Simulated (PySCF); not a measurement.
# CH2ClF: NMR shifts at several levels of theory, part 1 of 2

Aim: compute the NMR shifts of CH2ClF (`FCCl`) at several levels, and see how far they spread and what each costs.

Programs: PySCF 2.14.0, with density-fitted response routines of our own. Each step states its level of theory. These are calculated values for one molecule in the gas phase, unless marked as measured. Atoms count from 0, in the outputs and in this text.

**Measured values to compare with.**

G. Saielli, R. Bini, A. Bagno, Computational 19F NMR. 2. Organic compounds, RSC Adv. 2014, ESI (exp. from Berger-Braun-Kalinowski 1994 and Everett 1995) reports: ¹⁹F shift of F0 against CFCl3 (phase not stated) -168.7 ppm.

The results are compared with them further down.

## Step 1: The molecule as given

5 atoms, charge 0, multiplicity 1; geometry from: MMFF94s.

Bonds of the start (Å): F0–C1 1.36, C1–Cl2 1.76, C1–H3 1.09, C1–H4 1.09.

## Step 2: Optimising the geometry at PBE0-D3(BJ)/def2-SVP

What the job is given:

```
{"job": {"xc": "PBE0", "basis": "def2-SVP", "d3": "d3bj", "grid": 1, "kind": "geom"}, "charge": 0, "multiplicity": 1}
F     -0.763945     1.108779    -0.119212
C     -0.105143    -0.070165     0.010970
Cl     1.635804     0.208915    -0.062192
H     -0.363496    -0.514413     0.974995
H     -0.403221    -0.733116    -0.804562
```

The program printed:

```text
step   0  E = -598.79414659  max force = 0.013656
step   1  E = -598.78867530  max force = 0.048996
step   2  E = -598.79252084  max force = 0.031157
step   3  E = -598.79450471  max force = 0.004275
step   4  E = -598.79456538  max force = 0.001445
step   5  E = -598.79456975  max force = 0.000448
optimisation converged
```

It took 4.8 s on 1 thread, shared host.

Along the way: (the energy doesn't fall at every step)

```tsv
step	energy from step 0 (eV)	largest force component (eV/Å)
0	0.0000	0.7022
1	0.1489	2.5195
2	0.0442	1.6022
3	-0.0097	0.2198
4	-0.0114	0.0743
5	-0.0115	0.0230
```

Distances of close pairs at the start and the end, largest changes first:

```tsv
bond	before (Å)	after (Å)	change (Å)
F0–C1	1.357	1.345	-0.011
C1–Cl2	1.765	1.773	+0.009
C1–H4	1.092	1.100	+0.007
C1–H3	1.092	1.100	+0.007
```

The next job starts from the end point, and lists it.

```tsv
at the end point	value
point group (found at 0.08 Å tolerance)	Cs
rotational constants (GHz, main isotopes)	42.931, 5.676, 5.184
dipole moment (D)	1.82
```

## Step 3: Nuclear shieldings: WP04/pcSseg-2

What the job is given:

```
{"job": {"kind": "nmr", "xc": "WP04", "basis": "pcSseg-2", "pop": false}, "charge": 0, "multiplicity": 1}
F      0.972312    -0.946272     0.079567
C      0.106063     0.079063    -0.010536
Cl    -1.570248    -0.491840     0.085365
H      0.265360     0.775297     0.825678
H      0.226827     0.583861    -0.980099
```

With the program's defaults for keys left out, this is: GIAO WP04/pcSseg-2 NMR shielding, non-relativistic, gas phase.

The program printed:

```text
coarse grid: 5040 points
cycle   1  E = -606.2148988229  dE =  2.228e-01  |g| = 7.774e-01  |ddm| = 1.415e+00
cycle   2  E = -606.0657235203  dE =  1.492e-01  |g| = 1.258e+00  |ddm| = 9.022e-01
cycle   3  E = -606.2995008220  dE = -2.338e-01  |g| = 1.255e-01  |ddm| = 5.599e-01
cycle   4  E = -606.3022905709  dE = -2.790e-03  |g| = 2.763e-02  |ddm| = 9.787e-02
cycle   5  E = -606.3024129365  dE = -1.224e-04  |g| = 7.993e-03  |ddm| = 2.413e-02
cycle   6  E = -606.3024256938  dE = -1.276e-05  |g| = 3.452e-03  |ddm| = 6.581e-03
cycle   7  E = -606.3024282396  dE = -2.546e-06  |g| = 3.853e-04  |ddm| = 2.046e-03
final grid: 45304 points
cycle   8  E = -606.3034587141  dE = -6.275e-05  |g| = 5.732e-03  |ddm| = 2.017e-02
cycle   9  E = -606.3034510928  dE =  7.621e-06  |g| = 8.445e-03  |ddm| = 6.056e-03
cycle  10  E = -606.3034646819  dE = -1.359e-05  |g| = 8.986e-04  |ddm| = 3.991e-03
cycle  11  E = -606.3034647921  dE = -1.103e-07  |g| = 2.477e-04  |ddm| = 6.050e-04
cycle  12  E = -606.3034648007  dE = -8.558e-09  |g| = 1.022e-04  |ddm| = 1.567e-04
cycle  13  E = -606.3034648026  dE = -1.871e-09  |g| = 2.411e-05  |ddm| = 7.496e-05
cycle  14  E = -606.3034648027  dE = -1.270e-10  |g| = 3.247e-06  |ddm| = 1.925e-05
converged SCF energy = -606.3034648027

GIAO shielding tensors (ppm)
atom      isotropic    diamagn.    paramagn.     s11        s22        s33       span
  0 F      354.166     469.669    -115.503    283.063    332.022    447.414    164.352
  1 C       70.576     238.265    -167.689     23.379     71.045    117.304     93.925
  2 Cl     705.171    1150.154    -444.983    380.448    693.024   1042.042    661.594
  3 H       25.797      28.100      -2.303     20.481     26.410     30.501     10.019
  4 H       25.796      28.102      -2.306     20.478     26.408     30.501     10.023
```

Wall time 4.8 s (1 thread, shared host).

The references, computed at this level on geometries of the same kind, shield at (ppm): ¹H TMS 31.61, ¹³C TMS 172.1, ¹⁹F CFCl3 177.3, ³⁵Cl HCl 900. Their shielding less the atom's gives the shift. The references are single molecules in the gas phase, so shifts against H2O, NH3, PH3, H3PO4 or CFCl3 are not on the usual liquid scales and can be off by tens of ppm. Atoms listed in one row are averaged.

```tsv
atoms	environment	σ (ppm)	δ (ppm)	measured
C1	sp3 CH2 bonded to Cl and F	70.6	101.5	–
H3, H4	hydrogen on an sp3 CH2 bonded to Cl and F	25.80	5.81	–
F0	fluorine on an sp3 carbon	354.2	-176.8	-168.7
Cl2	chlorine bonded to C	705	195	–
```

Sources of the measured values: G. Saielli, R. Bini, A. Bagno, Computational 19F NMR. 2. Organic compounds, RSC Adv. 2014, ESI (exp. from Berger-Braun-Kalinowski 1994 and Everett 1995), against CFCl3.

## Step 4: NMR shieldings: B97-2/pcSseg-2

What the job is given:

```
{"job": {"kind": "nmr", "xc": "B97-2", "basis": "pcSseg-2", "pop": false}, "charge": 0, "multiplicity": 1}
F      0.972312    -0.946272     0.079567
C      0.106063     0.079063    -0.010536
Cl    -1.570248    -0.491840     0.085365
H      0.265360     0.775297     0.825678
H      0.226827     0.583861    -0.980099
```

Method: GIAO B97-2/pcSseg-2 NMR shielding, non-relativistic, gas phase.

The program printed:

```text
coarse grid: 5040 points
cycle   1  E = -599.3756394511  dE =  2.299e-01  |g| = 5.203e-01  |ddm| = 1.408e+00
cycle   2  E = -599.3178004880  dE =  5.784e-02  |g| = 8.042e-01  |ddm| = 6.101e-01
cycle   3  E = -599.4217151252  dE = -1.039e-01  |g| = 4.349e-02  |ddm| = 3.515e-01
cycle   4  E = -599.4219981723  dE = -2.830e-04  |g| = 2.408e-02  |ddm| = 4.798e-02
cycle   5  E = -599.4220994477  dE = -1.013e-04  |g| = 4.985e-03  |ddm| = 1.851e-02
cycle   6  E = -599.4221043443  dE = -4.897e-06  |g| = 1.926e-03  |ddm| = 4.182e-03
final grid: 45304 points
cycle   7  E = -599.4171795480  dE = -4.775e-05  |g| = 7.873e-03  |ddm| = 2.091e-02
cycle   8  E = -599.4171764150  dE =  3.133e-06  |g| = 7.824e-03  |ddm| = 7.974e-03
cycle   9  E = -599.4171853897  dE = -8.975e-06  |g| = 1.761e-03  |ddm| = 4.668e-03
cycle  10  E = -599.4171859126  dE = -5.229e-07  |g| = 2.148e-04  |ddm| = 7.707e-04
cycle  11  E = -599.4171859224  dE = -9.735e-09  |g| = 6.522e-05  |ddm| = 2.234e-04
cycle  12  E = -599.4171859232  dE = -7.958e-10  |g| = 2.160e-05  |ddm| = 4.634e-05
converged SCF energy = -599.4171859232

GIAO shielding tensors (ppm)
atom      isotropic    diamagn.    paramagn.     s11        s22        s33       span
  0 F      359.566     467.111    -107.544    289.836    327.182    461.681    171.846
  1 C       86.691     237.572    -150.881     42.688     85.047    132.338     89.650
  2 Cl     748.449    1146.564    -398.115    444.356    766.577   1034.415    590.059
  3 H       25.447      27.921      -2.474     19.910     26.111     30.320     10.410
  4 H       25.446      27.922      -2.476     19.907     26.109     30.321     10.414
```

Wall time 4.4 s (1 thread, shared host).

Key values: δ C1 96.8, F0 -182.2, Cl2 188, H3 5.91 ppm (means over like atoms).

## Step 5: Nuclear shieldings: BHandHLYP/pcSseg-2

What the job is given:

```
{"job": {"kind": "nmr", "xc": "BHandHLYP", "basis": "pcSseg-2", "pop": false}, "charge": 0, "multiplicity": 1}
F      0.972312    -0.946272     0.079567
C      0.106063     0.079063    -0.010536
Cl    -1.570248    -0.491840     0.085365
H      0.265360     0.775297     0.825678
H      0.226827     0.583861    -0.980099
```

Level: GIAO BHandHLYP/pcSseg-2 NMR shielding, non-relativistic, gas phase.

The program printed:

```text
coarse grid: 5040 points
cycle   1  E = -599.3014521576  dE =  2.594e-01  |g| = 5.485e-01  |ddm| = 1.378e+00
cycle   2  E = -599.2924340167  dE =  9.018e-03  |g| = 6.373e-01  |ddm| = 5.420e-01
cycle   3  E = -599.3598752151  dE = -6.744e-02  |g| = 3.068e-02  |ddm| = 2.726e-01
cycle   4  E = -599.3600252647  dE = -1.500e-04  |g| = 1.937e-02  |ddm| = 3.057e-02
cycle   5  E = -599.3600974492  dE = -7.218e-05  |g| = 4.402e-03  |ddm| = 1.338e-02
cycle   6  E = -599.3601018945  dE = -4.445e-06  |g| = 7.644e-04  |ddm| = 3.975e-03
final grid: 45304 points
cycle   7  E = -599.3603057286  dE = -1.539e-05  |g| = 2.074e-03  |ddm| = 1.004e-02
cycle   8  E = -599.3603058367  dE = -1.081e-07  |g| = 2.008e-03  |ddm| = 1.738e-03
cycle   9  E = -599.3603064692  dE = -6.325e-07  |g| = 2.182e-04  |ddm| = 8.800e-04
cycle  10  E = -599.3603064765  dE = -7.333e-09  |g| = 8.997e-05  |ddm| = 1.590e-04
cycle  11  E = -599.3603064780  dE = -1.441e-09  |g| = 2.002e-05  |ddm| = 6.273e-05
cycle  12  E = -599.3603064781  dE = -8.254e-11  |g| = 6.275e-06  |ddm| = 1.965e-05
converged SCF energy = -599.3603064781

GIAO shielding tensors (ppm)
atom      isotropic    diamagn.    paramagn.     s11        s22        s33       span
  0 F      372.363     467.067     -94.704    300.655    344.803    471.630    170.974
  1 C       90.984     234.924    -143.941     50.664     87.567    134.721     84.056
  2 Cl     753.883    1146.059    -392.175    442.023    775.589   1044.037    602.014
  3 H       25.703      27.878      -2.176     20.182     26.263     30.663     10.481
  4 H       25.701      27.879      -2.177     20.179     26.261     30.664     10.484
```

It took 4.4 s on 1 thread, shared host.

In short: δ C1 93.3, F0 -170.3, Cl2 181, H3 5.75 ppm (means over like atoms).

## Step 6: NMR shieldings: CAM-B3LYP/pcSseg-2

What the job is given:

```
{"job": {"kind": "nmr", "xc": "CAM-B3LYP", "basis": "pcSseg-2", "pop": false}, "charge": 0, "multiplicity": 1}
F      0.972312    -0.946272     0.079567
C      0.106063     0.079063    -0.010536
Cl    -1.570248    -0.491840     0.085365
H      0.265360     0.775297     0.825678
H      0.226827     0.583861    -0.980099
```

Method: GIAO CAM-B3LYP/pcSseg-2 NMR shielding, non-relativistic, gas phase.

The program printed:

```text
coarse grid: 5040 points
cycle   1  E = -599.3345545779  dE =  2.535e-01  |g| = 5.756e-01  |ddm| = 1.379e+00
cycle   2  E = -599.3072252829  dE =  2.733e-02  |g| = 7.545e-01  |ddm| = 5.972e-01
cycle   3  E = -599.3975069794  dE = -9.028e-02  |g| = 4.177e-02  |ddm| = 2.993e-01
cycle   4  E = -599.3977362218  dE = -2.292e-04  |g| = 2.701e-02  |ddm| = 4.073e-02
cycle   5  E = -599.3978632980  dE = -1.271e-04  |g| = 4.006e-03  |ddm| = 1.567e-02
cycle   6  E = -599.3978681144  dE = -4.816e-06  |g| = 8.824e-04  |ddm| = 4.760e-03
final grid: 45304 points
cycle   7  E = -599.3978455858  dE = -2.764e-05  |g| = 2.803e-03  |ddm| = 1.197e-02
cycle   8  E = -599.3978453706  dE =  2.152e-07  |g| = 3.116e-03  |ddm| = 2.205e-03
cycle   9  E = -599.3978468163  dE = -1.446e-06  |g| = 3.109e-04  |ddm| = 1.203e-03
cycle  10  E = -599.3978468288  dE = -1.247e-08  |g| = 1.286e-04  |ddm| = 2.131e-04
cycle  11  E = -599.3978468317  dE = -2.928e-09  |g| = 3.416e-05  |ddm| = 8.893e-05
cycle  12  E = -599.3978468319  dE = -2.246e-10  |g| = 7.730e-06  |ddm| = 2.994e-05
converged SCF energy = -599.3978468319

GIAO shielding tensors (ppm)
atom      isotropic    diamagn.    paramagn.     s11        s22        s33       span
  0 F      364.212     467.050    -102.838    293.383    330.600    468.652    175.268
  1 C       85.065     235.051    -149.987     40.948     81.276    132.969     92.021
  2 Cl     730.372    1146.159    -415.787    405.432    751.617   1034.066    628.634
  3 H       25.439      27.940      -2.501     19.908     26.150     30.259     10.351
  4 H       25.438      27.940      -2.502     19.905     26.148     30.259     10.354
```

Run time: 5.8 s. Hardware: 1 thread, shared host.

This run: δ C1 97.5, F0 -178.2, Cl2 204, H3 5.90 ppm (means over like atoms).

## Step 7: Shielding tensors: wB97X-D/pcSseg-2

What the job is given:

```
{"job": {"kind": "nmr", "xc": "wB97X-D", "basis": "pcSseg-2", "pop": false}, "charge": 0, "multiplicity": 1}
F      0.972312    -0.946272     0.079567
C      0.106063     0.079063    -0.010536
Cl    -1.570248    -0.491840     0.085365
H      0.265360     0.775297     0.825678
H      0.226827     0.583861    -0.980099
```

Level: GIAO wB97X-D/pcSseg-2 NMR shielding, non-relativistic, gas phase.

The program printed:

```text
coarse grid: 5040 points
cycle   1  E = -599.3061636136  dE =  2.553e-01  |g| = 5.926e-01  |ddm| = 1.387e+00
cycle   2  E = -599.2974598022  dE =  8.704e-03  |g| = 7.013e-01  |ddm| = 5.802e-01
cycle   3  E = -599.3752501145  dE = -7.779e-02  |g| = 4.248e-02  |ddm| = 2.724e-01
cycle   4  E = -599.3755239175  dE = -2.738e-04  |g| = 2.465e-02  |ddm| = 3.844e-02
cycle   5  E = -599.3756348757  dE = -1.110e-04  |g| = 4.170e-03  |ddm| = 1.479e-02
cycle   6  E = -599.3756408786  dE = -6.003e-06  |g| = 7.781e-04  |ddm| = 5.707e-03
final grid: 45304 points
cycle   7  E = -599.3840722366  dE = -1.221e-04  |g| = 7.888e-03  |ddm| = 2.490e-02
cycle   8  E = -599.3840715256  dE =  7.110e-07  |g| = 8.598e-03  |ddm| = 6.736e-03
cycle   9  E = -599.3840818275  dE = -1.030e-05  |g| = 5.582e-04  |ddm| = 3.053e-03
cycle  10  E = -599.3840818804  dE = -5.290e-08  |g| = 3.002e-04  |ddm| = 5.710e-04
cycle  11  E = -599.3840818956  dE = -1.520e-08  |g| = 4.973e-05  |ddm| = 2.126e-04
cycle  12  E = -599.3840818963  dE = -6.933e-10  |g| = 2.141e-05  |ddm| = 5.641e-05
converged SCF energy = -599.3840818963

GIAO shielding tensors (ppm)
atom      isotropic    diamagn.    paramagn.     s11        s22        s33       span
  0 F      365.756     466.088    -100.332    296.594    332.646    468.029    171.435
  1 C       87.987     237.772    -149.785     44.237     85.178    134.547     90.310
  2 Cl     748.364    1146.256    -397.892    437.265    767.947   1039.882    602.618
  3 H       25.544      27.904      -2.360     20.035     26.181     30.414     10.379
  4 H       25.542      27.904      -2.362     20.030     26.181     30.414     10.384
```

It took 5.6 s on 1 thread, shared host.

In short: δ C1 96.4, F0 -179.3, Cl2 187, H3 5.81 ppm (means over like atoms).

## Step 8: NMR shieldings: LC-wPBE/pcSseg-2

What the job is given:

```
{"job": {"kind": "nmr", "xc": "LC-wPBE", "basis": "pcSseg-2", "pop": false}, "charge": 0, "multiplicity": 1}
F      0.972312    -0.946272     0.079567
C      0.106063     0.079063    -0.010536
Cl    -1.570248    -0.491840     0.085365
H      0.265360     0.775297     0.825678
H      0.226827     0.583861    -0.980099
```

Method: GIAO LC-wPBE/pcSseg-2 NMR shielding, non-relativistic, gas phase.

The program printed:

```text
coarse grid: 5040 points
cycle   1  E = -599.1301517119  dE =  2.750e-01  |g| = 6.334e-01  |ddm| = 1.378e+00
cycle   2  E = -599.1373216972  dE = -7.170e-03  |g| = 6.957e-01  |ddm| = 5.849e-01
cycle   3  E = -599.2124498246  dE = -7.513e-02  |g| = 5.307e-02  |ddm| = 2.583e-01
cycle   4  E = -599.2129356247  dE = -4.858e-04  |g| = 2.717e-02  |ddm| = 4.298e-02
cycle   5  E = -599.2130812581  dE = -1.456e-04  |g| = 5.209e-03  |ddm| = 1.706e-02
cycle   6  E = -599.2130937846  dE = -1.253e-05  |g| = 9.653e-04  |ddm| = 8.386e-03
cycle   7  E = -599.2130946730  dE = -8.884e-07  |g| = 2.188e-04  |ddm| = 2.672e-03
final grid: 45304 points
cycle   8  E = -599.2254544236  dE = -8.774e-05  |g| = 8.423e-03  |ddm| = 1.980e-02
cycle   9  E = -599.2254536872  dE =  7.364e-07  |g| = 8.581e-03  |ddm| = 5.209e-03
cycle  10  E = -599.2254629466  dE = -9.259e-06  |g| = 6.576e-04  |ddm| = 2.700e-03
cycle  11  E = -599.2254629912  dE = -4.465e-08  |g| = 1.219e-04  |ddm| = 2.851e-04
cycle  12  E = -599.2254629938  dE = -2.563e-09  |g| = 4.682e-05  |ddm| = 8.909e-05
cycle  13  E = -599.2254629943  dE = -4.786e-10  |g| = 8.399e-06  |ddm| = 3.481e-05
converged SCF energy = -599.2254629943

GIAO shielding tensors (ppm)
atom      isotropic    diamagn.    paramagn.     s11        s22        s33       span
  0 F      375.841     465.911     -90.070    311.149    340.675    475.701    164.551
  1 C       92.089     236.510    -144.421     48.184     86.746    141.335     93.151
  2 Cl     756.889    1145.915    -389.026    446.852    777.398   1046.418    599.566
  3 H       25.568      28.101      -2.534     20.061     26.173     30.470     10.408
  4 H       25.567      28.102      -2.535     20.058     26.171     30.470     10.412
```

It took 8.1 s on 1 thread, shared host.

In short: δ C1 96.2, F0 -172.2, Cl2 188, H3 5.75 ppm (means over like atoms).

## Step 9: Nuclear shieldings: PBE0/STO-3G

What the job is given:

```
{"job": {"kind": "nmr", "xc": "PBE0", "basis": "STO-3G", "pop": true}, "charge": 0, "multiplicity": 1}
F      0.972312    -0.946272     0.079567
C      0.106063     0.079063    -0.010536
Cl    -1.570248    -0.491840     0.085365
H      0.265360     0.775297     0.825678
H      0.226827     0.583861    -0.980099
```

Method: GIAO PBE0/STO-3G NMR shielding, non-relativistic, gas phase.

The program printed:

```text
coarse grid: 5040 points
cycle   1  E = -592.0979812464  dE = -7.832e-03  |g| = 4.649e-01  |ddm| = 2.670e+00
cycle   2  E = -592.0891619728  dE =  8.819e-03  |g| = 5.512e-01  |ddm| = 1.390e+00
cycle   3  E = -592.1789221710  dE = -8.976e-02  |g| = 1.848e-02  |ddm| = 7.018e-01
cycle   4  E = -592.1790918757  dE = -1.697e-04  |g| = 6.953e-03  |ddm| = 5.951e-02
cycle   5  E = -592.1791149716  dE = -2.310e-05  |g| = 1.116e-03  |ddm| = 1.698e-02
cycle   6  E = -592.1791154566  dE = -4.850e-07  |g| = 8.099e-05  |ddm| = 1.850e-03
final grid: 45304 points
cycle   7  E = -592.1460478851  dE = -1.797e-06  |g| = 2.926e-03  |ddm| = 8.112e-03
cycle   8  E = -592.1460477453  dE =  1.399e-07  |g| = 3.010e-03  |ddm| = 7.413e-03
cycle   9  E = -592.1460504837  dE = -2.738e-06  |g| = 5.704e-05  |ddm| = 3.803e-03
cycle  10  E = -592.1460504850  dE = -1.376e-09  |g| = 1.553e-05  |ddm| = 1.438e-04
cycle  11  E = -592.1460504851  dE = -1.070e-10  |g| = 1.911e-06  |ddm| = 3.367e-05
converged SCF energy = -592.1460504851

GIAO shielding tensors (ppm)
atom      isotropic    diamagn.    paramagn.     s11        s22        s33       span
  0 F      416.506     452.006     -35.500    331.737    410.773    507.008    175.272
  1 C      159.120     248.540     -89.420    111.447    166.842    199.070     87.622
  2 Cl     988.985    1126.985    -138.000    896.241    977.641   1093.073    196.833
  3 H       28.861      29.243      -0.382     23.697     27.505     35.381     11.684
  4 H       28.860      29.243      -0.383     23.694     27.504     35.381     11.686
```

Run time: 1 s. Hardware: 1 thread, shared host.

This run: δ C1 75.6, F0 -112.1, Cl2 37, H3 3.74 ppm (means over like atoms).

## Step 10: Nuclear shieldings: PBE0/6-31G

What the job is given:

```
{"job": {"kind": "nmr", "xc": "PBE0", "basis": "6-31G", "pop": true}, "charge": 0, "multiplicity": 1}
F      0.972312    -0.946272     0.079567
C      0.106063     0.079063    -0.010536
Cl    -1.570248    -0.491840     0.085365
H      0.265360     0.775297     0.825678
H      0.226827     0.583861    -0.980099
```

Method: GIAO PBE0/6-31G NMR shielding, non-relativistic, gas phase.

The program printed:

```text
coarse grid: 5040 points
cycle   1  E = -598.9229098927  dE =  3.087e-01  |g| = 5.076e-01  |ddm| = 2.018e+00
cycle   2  E = -598.8710472935  dE =  5.186e-02  |g| = 7.621e-01  |ddm| = 1.090e+00
cycle   3  E = -598.9801467389  dE = -1.091e-01  |g| = 2.862e-02  |ddm| = 5.516e-01
cycle   4  E = -598.9803512605  dE = -2.045e-04  |g| = 1.671e-02  |ddm| = 6.885e-02
cycle   5  E = -598.9804173410  dE = -6.608e-05  |g| = 3.321e-03  |ddm| = 2.126e-02
cycle   6  E = -598.9804201274  dE = -2.786e-06  |g| = 4.125e-04  |ddm| = 3.482e-03
final grid: 45304 points
cycle   7  E = -598.9673628100  dE = -5.185e-06  |g| = 5.089e-03  |ddm| = 9.961e-03
cycle   8  E = -598.9673588815  dE =  3.928e-06  |g| = 7.037e-03  |ddm| = 8.396e-03
cycle   9  E = -598.9673683061  dE = -9.425e-06  |g| = 4.333e-04  |ddm| = 4.668e-03
cycle  10  E = -598.9673683497  dE = -4.357e-08  |g| = 4.773e-05  |ddm| = 4.853e-04
cycle  11  E = -598.9673683499  dE = -2.278e-10  |g| = 3.223e-05  |ddm| = 9.757e-05
cycle  12  E = -598.9673683502  dE = -3.079e-10  |g| = 1.443e-06  |ddm| = 4.396e-05
converged SCF energy = -598.9673683502

GIAO shielding tensors (ppm)
atom      isotropic    diamagn.    paramagn.     s11        s22        s33       span
  0 F      360.643     470.869    -110.226    297.406    316.962    467.560    170.153
  1 C      109.102     247.491    -138.388     63.991    110.454    152.862     88.871
  2 Cl     782.330    1144.284    -361.954    481.483    826.361   1039.145    557.663
  3 H       26.794      28.204      -1.409     21.377     27.115     31.891     10.513
  4 H       26.793      28.204      -1.411     21.374     27.113     31.891     10.516
```

Wall time 2 s (1 thread, shared host).

In short: δ C1 90.4, F0 -183.3, Cl2 149, H3 5.82 ppm (means over like atoms).

(Continued in part 2 of 2.)
